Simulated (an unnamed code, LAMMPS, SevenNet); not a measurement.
## How well does each level of theory give the surface energy (computed: mean of the (100), (110) and (111) faces) of fcc Al?

Reference value: 1.14 J/m² (measured, 0 K, liquid surface tension extrapolated to 0 K by a phenomenological method; average over faces; as tabulated in Patra et al. (2017), arXiv:1702.08515).

| level (code) | value (J/m²) |
|---|---|
| EAM Al_jnp.eam (LAMMPS) | 0.97 |
| SevenNet-0 | 0.68 |
| SevenNet-l3i5 | 0.73 |
| LDA (unnamed code) | 1.08 |
| PBE (unnamed code) | … |
| PBEsol (unnamed code) | 1.07 |
| r²SCAN (unnamed code) | … |

**Question.** What belongs in the gaps?

**Answer.** 
- PBE (unnamed code), value (J/m²): 0.92
- r²SCAN (unnamed code), value (J/m²): 1.05

Differences against the reference: EAM Al_jnp.eam -14.9 %, SevenNet-0 -40 %, SevenNet-l3i5 -36 %, LDA -5.3 %, PBE -19.3 %, PBEsol -6.1 %, r²SCAN -7.9 %.

Once the reference is moved by up to 6.7 % (a margin picked here for doubts on the reference and the settings, and for temperature and zero-point motion) and values within 1.7 % count as equal, the nearest can be LDA (-5.3 %), PBEsol (-6.1 %) or r²SCAN (-7.9 %). Farthest off among them: SevenNet-0 (-40 %).

Computed faces are unreconstructed. Each level is taken at its own relaxed cell. The unnamed code's density-functional and Hartree–Fock values are scalar-relativistic unless marked +SOC, with PAW data made under PBE.

Empirical potentials (EAM Al_jnp.eam) are fitted to chosen data: where that held the value shown, agreement is built in, and what lay outside the fit can be far off. Machine-learned potentials (SevenNet-0, SevenNet-l3i5) are trained on DFT data for bulk crystals (MPtrj, PBE and PBE+U): surfaces lie largely outside that data, so these values test how far the potentials carry over.

Differences are worked out from the printed values.
